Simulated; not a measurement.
# SiPH (singlet): one geometry, many settings at distance Si1–H3 = 2.803 Å

What do other methods and options give for SiPH (singlet) at this geometry, and how long do they take?

Program: an electronic-structure code, Gaussian basis. Level of theory: the settings change from run to run. These are calculated values, not measurements.

9 further runs of the same task are left out: 7 that didn't finish, 2 set aside as unsound or not needed.

## 1. What is computed

The geometry derives from a PBE0/def2-TZVP stationary point (not a proven minimum). One bond is set to the value named and the two fragments are kept rigid.

3 atoms, charge 0, spin multiplicity 1.

Atoms are counted from 1 here; the program's logs count them from 0.

Bond lengths: Si1–P2 1.944 Å.

## 2. CASSCF(10,6)/6-31G

in.yaml

```yaml
crystal:
  periodic: [false, false, false]
  atoms:
    - {symbol: Si, position_ang: [0.000000, 0.000000, 0.286200]}
    - {symbol: P, position_ang: [0.000000, 0.000000, 2.230600]}
    - {symbol: H, position_ang: [0.000000, 0.000000, -2.516800]}
basis:
  gaussian: {orbitals: 6-31G}
correlation: {active_space: {window: {electrons: 10, orbitals: 6}, states: [{multiplicity: 1, weights: [1, 1, 1, 0.5]}]}}
```

On the command line:

```
dft run in.yaml --threads 1 --pin off --events-out ev --progress --plain --max-ram 2393MiB
```

The program printed:

```text
Functional definition: HF
  name "HF"
  cite "Fock, Z. Phys. 61, 126 (1930) doi:10.1007/BF01340294"
  parent pbe
  exchange = exact_x
  correlation = 0
541 factors; integrals over basis functions are off by at most 6.4e-8 eV
mean field evaluation 1: about -17139.8261 eV, gradient 1.6e1 eV
mean field evaluation 2: about -17139.8300 eV, gradient 1.6e1 eV
mean field evaluation 4: about -17141.1143 eV, gradient 1.6e0 eV
mean field evaluation 8: about -17141.1547 eV, gradient 1.5e-3 eV
mean field -17141.15467391 eV, -629.9258155742 hartree, gradient 3.2e-6 eV, S^2 0.000000; 0 other end points of the search recorded, 0 dependent functions left out
reference -17141.15467391 eV, -629.9258155742 hartree; 15, 15 occupied and 13, 13 virtual orbitals, 541 factors
state -17143.05158026 eV, -629.9955255968 hartree
state -17142.83293371 eV, -629.9874904843 hartree
state -17142.83293371 eV, -629.9874904843 hartree
state -17138.10318171 eV, -629.8136753044 hartree
Total energy: -17142.21972529 eV, -629.9649554907 hartree
```

Run time: 2 s. Hardware: 1 thread of Intel Xeon at 2.50GHz, shared host.

From the report: 36 determinants; active occupations (of the averaged states) 2.00, 1.88, 1.76, 1.71, 1.71, 0.93.

## 3. CCSDT/6-31G

in.yaml, as its differences from that of step 2:

```diff
@@ -8,2 +8,5 @@
   gaussian: {orbitals: 6-31G}
-correlation: {active_space: {window: {electrons: 10, orbitals: 6}, states: [{multiplicity: 1, weights: [1, 1, 1, 0.5]}]}}
+magnetization: {spin_polarized: true, initial_magnetization: 0}
+hamiltonian: {xc: {name: B3LYP}}
+correlation: {method: ccsdt, electrons: valence}
+scf: {omitted_lower_state_checks: [cluster_reference]}
```

The command is unchanged.

The program printed (excerpt; [...] marks lines left out):

```text
Functional definition: B3LYP
  name "B3LYP"
  cite "Stephens, Devlin, Chabalowski & Frisch, J. Phys. Chem. 98, 11623 (1994) doi:10.1021/j100096a001"
  cite "Becke, Phys. Rev. A 38, 3098 (1988) doi:10.1103/PhysRevA.38.3098"
  cite "Lee, Yang & Parr, Phys. Rev. B 37, 785 (1988) doi:10.1103/PhysRevB.37.785"
  cite "Vosko, Wilk & Nusair, Can. J. Phys. 58, 1200 (1980) doi:10.1139/p80-159"
[...]
541 factors; integrals over basis functions are off by at most 6.4e-8 eV
[...]
mean field -17176.62236544 eV, -631.2292291971 hartree, gradient 3.8e-6 eV, S^2 0.713919; 9 other end points of the search recorded, 0 dependent functions left out
10 core orbitals not correlated: weight in the atoms' cores, before any rotation towards them, 1.000 or more for the frozen orbitals, at most 0.000 for the correlated occupied ones
reference -17142.48101750 eV, -629.9745578023 hartree; 5, 5 occupied and 13, 13 virtual orbitals, 541 factors
second order -3.69842716 eV of doubles, -0.29123732 eV of singles
cycle   1  -3.57907770 eV  change    4.0e-1 eV  update   1.4e-1
[...]
cycle  28  -4.34617257 eV  change    1.4e-7 eV  update   7.2e-7
Total energy: -17146.82719007 eV, -630.1342766982 hartree
Checks for a lower state left out: cluster_reference
```

It took 14 s on 1 thread of Intel Xeon at 2.50GHz, shared host.

From the report: ⟨S²⟩ of the determinant 0.714 (pure singlet: 0.00); correlation -4.3462 eV; T1 0.063; largest double amplitude 0.47. The determinant is far from a pure spin state, so its energy mixes those of several spin states (harmless only where they are near-degenerate, as at dissociation). The orbitals are Kohn-Sham ones, so correlation energy and T1 don't compare with those on Hartree-Fock orbitals.

## 4. MRCISD+Q(relaxed)(6,6)/6-31G

in.yaml

```yaml
crystal:
  periodic: [false, false, false]
  atoms:
    - {symbol: Si, position_ang: [0.000000, 0.000000, 0.286200]}
    - {symbol: P, position_ang: [0.000000, 0.000000, 2.230600]}
    - {symbol: H, position_ang: [0.000000, 0.000000, -2.516800]}
basis:
  gaussian: {orbitals: 6-31G}
correlation: {method: fic_mrcisd_q_relaxed, electrons: all, active_space: {window: {electrons: 6, orbitals: 6}, states: [{multiplicity: 1, weights: [0.5, 1]}]}}
```

Launched as before.

The program printed (excerpt; [...] marks lines left out):

```text
Functional definition: HF
  name "HF"
  cite "Fock, Z. Phys. 61, 126 (1930) doi:10.1007/BF01340294"
  parent pbe
[...]
541 factors; integrals over basis functions are off by at most 6.4e-8 eV
[...]
mean field -17141.15467391 eV, -629.9258155742 hartree, gradient 3.2e-6 eV, S^2 0.000000; 0 other end points of the search recorded, 0 dependent functions left out; unrestricted orbitals would lower it
reference -17141.15467391 eV, -629.9258155742 hartree; 15, 15 occupied and 13, 13 virtual orbitals, 541 factors
state -17144.59845482 eV, -630.0523721886 hartree
state -17143.86855779 eV, -630.0255489671 hartree
contracted CI cycle   1: correlation 0.00000000 eV, 0.0000000000 hartree, residual 1.10e1 eV
contracted CI cycle   2: correlation -2.02971964 eV, -0.0745908209 hartree, residual 2.48e0 eV
contracted CI cycle   3: correlation -2.20913279 eV, -0.0811841325 hartree, residual 1.43e0 eV
[...]
contracted CI cycle   3: correlation -1.93673501 eV, -0.0711736990 hartree, residual 1.02e0 eV
contracted CI cycle   4: correlation -1.96062655 eV, -0.0720516968 hartree, residual 4.74e-1 eV
contracted CI cycle   5: correlation -1.96657092 eV, -0.0722701483 hartree, residual 2.02e-1 eV
contracted CI cycle   6: correlation -1.96771305 eV, -0.0723121207 hartree, residual 9.60e-2 eV
contracted CI cycle   7: correlation -1.96798903 eV, -0.0723222630 hartree, residual 4.25e-2 eV
contracted CI cycle   8: correlation -1.96804174 eV, -0.0723241999 hartree, residual 2.18e-2 eV
contracted CI cycle   9: correlation -1.96805375 eV, -0.0723246412 hartree, residual 1.18e-2 eV
contracted CI cycle  10: correlation -1.96805737 eV, -0.0723247745 hartree, residual 5.63e-3 eV
contracted CI cycle  11: correlation -1.96805823 eV, -0.0723248058 hartree, residual 2.47e-3 eV
state -17143.86855779 eV, -630.0255489671 hartree; corrected -17145.95358639 eV, -630.1021723552 hartree
Total energy: -17146.37509991 eV, -630.1176626911 hartree
```

Run time: 10 s. Hardware: 1 thread of Intel Xeon at 2.50GHz, shared host.

From the report: 400 determinants; active occupations (of the averaged states) 1.90, 1.72, 1.27, 0.92, 0.11, 0.09.

## 5. MP2 on UHF/6-31G

in.yaml

```yaml
crystal:
  periodic: [false, false, false]
  atoms:
    - {symbol: Si, position_ang: [0.000000, 0.000000, 0.286200]}
    - {symbol: P, position_ang: [0.000000, 0.000000, 2.230600]}
    - {symbol: H, position_ang: [0.000000, 0.000000, -2.516800]}
basis:
  gaussian: {orbitals: 6-31G}
magnetization: {spin_polarized: true, initial_magnetization: 0}
correlation: {method: mp2, electrons: outside_noble_gas}
output: {forces: true}
```

The command is unchanged.

The program printed (excerpt; [...] marks lines left out):

```text
Functional definition: HF
  name "HF"
  cite "Fock, Z. Phys. 61, 126 (1930) doi:10.1007/BF01340294"
  parent pbe
[...]
312 factors; integrals over basis functions are off by at most 1.1e-4 eV
[...]
mean field -17143.37260582 eV, -630.0073230686 hartree, gradient 3.3e-6 eV, S^2 1.814466; 17 other end points of the search recorded, 0 dependent functions left out
10 core orbitals not correlated: weight in the atoms' cores, before any rotation towards them, 1.000 or more for the frozen orbitals, at most 0.000 for the correlated occupied ones
reference -17143.37260582 eV, -630.0073230686 hartree; 5, 5 occupied and 13, 13 virtual orbitals, 312 factors
second order -1.94609341 eV of doubles, -0.00000000 eV of singles
[...]
Total energy: -17145.31869923 eV, -630.0788406822 hartree
Atom 0 at     0.000000     0.000000     0.286200 Å, force    -0.000000    -0.000000    -3.086614 eV/Å
Atom 1 at     0.000000     0.000000     2.230600 Å, force     0.000000     0.000000     2.775039 eV/Å
Atom 2 at     0.000000     0.000000    -2.516800 Å, force     0.000000     0.000000     0.311575 eV/Å
Dipole moment:     0.000000    -0.000000    -0.496608 e Å
```

It took 6.5 s on 1 thread of Intel Xeon at 2.50GHz, shared host.

From the report: ⟨S²⟩ of the determinant 1.814 (pure singlet: 0.00). The determinant is far from a pure spin state, so its energy mixes those of several spin states (harmless only where they are near-degenerate, as at dissociation).

## 6. CCSDT(Q) on RHF/6-31G

in.yaml

```yaml
crystal:
  periodic: [false, false, false]
  atoms:
    - {symbol: Si, position_ang: [0.000000, 0.000000, 0.286200]}
    - {symbol: P, position_ang: [0.000000, 0.000000, 2.230600]}
    - {symbol: H, position_ang: [0.000000, 0.000000, -2.516800]}
basis:
  gaussian: {orbitals: 6-31G, point_charges: [{charge: 1.00, position_ang: [3.691, -0.011, -0.753]}]}
magnetization: {spin_polarized: false}
correlation: {method: ccsdt_q, electrons: all}
scf: {omitted_lower_state_checks: [cluster_reference]}
```

Launched as before.

The program printed (excerpt; [...] marks lines left out):

```text
Functional definition: HF
  name "HF"
  cite "Fock, Z. Phys. 61, 126 (1930) doi:10.1007/BF01340294"
  parent pbe
[...]
541 factors; integrals over basis functions are off by at most 6.4e-8 eV
[...]
mean field -17141.22314631 eV, -629.9283318885 hartree, gradient 4.6e-6 eV, S^2 0.000000; 4 other end points of the search recorded, 0 dependent functions left out; unrestricted orbitals would lower it
reference -17141.22314631 eV, -629.9283318885 hartree; 15, 15 occupied and 13, 13 virtual orbitals, 541 factors
second order -4.77763663 eV of doubles, -0.00000000 eV of singles
cycle   1  -4.77572689 eV  change    1.9e-3 eV  update   2.0e-1
[...]
cycle  22  -5.98738101 eV  change   -1.2e-6 eV  update   5.5e-7
perturbative correction -0.06694466 eV, -0.0024601707 hartree
Total energy: -17147.27747198 eV, -630.1508242531 hartree
Checks for a lower state left out: cluster_reference
```

Run time: 31 s. Hardware: 1 thread of Intel Xeon at 2.50GHz, shared host.

From the report: correlation -6.0543 eV; T1 0.022; largest double amplitude 0.36.

## 7. CCSD on UHF/6-31G*

in.yaml

```yaml
crystal:
  periodic: [false, false, false]
  atoms:
    - {symbol: Si, position_ang: [0.000000, 0.000000, 0.286200]}
    - {symbol: P, position_ang: [0.000000, 0.000000, 2.230600]}
    - {symbol: H, position_ang: [0.000000, 0.000000, -2.516800]}
basis:
  gaussian: {orbitals: "6-31G*"}
magnetization: {spin_polarized: true, initial_magnetization: 0}
correlation: {method: ccsd, electrons: valence}
accuracy: high
```

Launched as before.

The program printed (excerpt; [...] marks lines left out):

```text
Functional definition: HF
  name "HF"
  cite "Fock, Z. Phys. 61, 126 (1930) doi:10.1007/BF01340294"
  parent pbe
[...]
680 factors; integrals over basis functions are off by at most 4.1e-9 eV
[...]
mean field -17144.61043753 eV, -630.0528125447 hartree, gradient 3.1e-8 eV, S^2 1.285784; 32 other end points of the search recorded, 0 dependent functions left out
determinant -17144.61043753 eV, -630.0528125447 hartree, with singles and doubles -17149.62116795 eV, -630.2369534915 hartree
determinant -17144.55190882 eV, -630.0506616546 hartree, with singles and doubles -17149.50323414 eV, -630.2326195037 hartree
determinant -17144.51679140 eV, -630.0493711130 hartree, with singles and doubles -17149.79604049 eV, -630.2433799388 hartree
determinant -17144.41585291 eV, -630.0456616921 hartree, with singles and doubles -17149.82513091 eV, -630.2444489919 hartree
[...]
determinant -17144.36967133 eV, -630.0439645501 hartree, with singles and doubles -17149.87514648 eV, -630.2462870303 hartree
determinant -17144.32736344 eV, -630.0424097641 hartree, with singles and doubles -17149.87977029 eV, -630.2464569523 hartree
determinant -17142.45064316 eV, -629.9734415658 hartree, with singles and doubles -17149.74706242 eV, -630.2415800280 hartree
[...]
10 core orbitals not correlated: weight in the atoms' cores, before any rotation towards them, 1.000 or more for the frozen orbitals, at most 0.000 for the correlated occupied ones
reference -17144.32736345 eV, -630.0424097642 hartree; 5, 5 occupied and 25, 25 virtual orbitals, 680 factors
second order -4.97333832 eV of doubles, -0.00000000 eV of singles
cycle   1  -5.55241159 eV  change   -4.7e-6 eV  update   1.6e-5
[...]
cycle  25  -5.55240716 eV  change  -3.1e-10 eV  update  7.9e-10
WARN: the results are in doubt because among natural orbitals full CI differs from the method by -0.252 eV
Total energy: -17149.87977060 eV, -630.2464569636 hartree
In doubt: among natural orbitals full CI differs from the method by -0.252 eV
```

Run time: 75 s. Hardware: 1 thread of Intel Xeon at 2.50GHz, shared host.

From the report: ⟨S²⟩ of the determinant 0.953 (pure singlet: 0.00); correlation -5.5524 eV; T1 0.034; largest double amplitude 0.12. The determinant is far from a pure spin state, so its energy mixes those of several spin states (harmless only where they are near-degenerate, as at dissociation). The program marks this result as in doubt; its last lines say why.

## 8. The runs in one table

Where basis and cores are those of an earlier FCI/6-31G run (-17146.9817 eV), and the state is the same kind, the miss against it is given. † marks a result that the program doubts.

| level | correlated | functions | energy (eV) | from FCI (meV) | time |
| --- | --- | --- | --- | --- | --- |
| CASSCF(10,6)/6-31G (mean of several states) |  | 28 | -17142.2197 |  | 2 s |
| CCSDT/6-31G (on B3LYP orbitals) | valence | 28 | -17146.8272 | 154.5 | 14 s |
| MRCISD+Q(relaxed)(6,6)/6-31G (mean of several states) | all | 28 | -17146.3751 |  | 10 s |
| MP2 on UHF/6-31G | outside noble gas | 28 | -17145.3187 | 1663.0 | 6.5 s |
| CCSDT(Q) on RHF/6-31G (beside a point charge) | all | 28 | -17147.2775 |  | 31 s |
| CCSD on UHF/6-31G* † | valence | 40 | -17149.8798 |  | 75 s |

## 9. Results

| quantity | value |
| --- | --- |
| runs | 6 |
| quickest | CASSCF(10,6)/6-31G (mean of several states), 2 s |
| slowest | CCSD on UHF/6-31G* †, 75 s |

In words: Total energies in different bases, with other cores or another treatment of relativity can't be set against each other. CCSD on UHF/6-31G* † took 36 times as long as CASSCF(10,6)/6-31G (mean of several states); the jobs differ in more than the method. Among the correlated runs with a miss given, it spans +155 to +1663 meV. Cores frozen from Kohn-Sham orbitals shift the total energy.
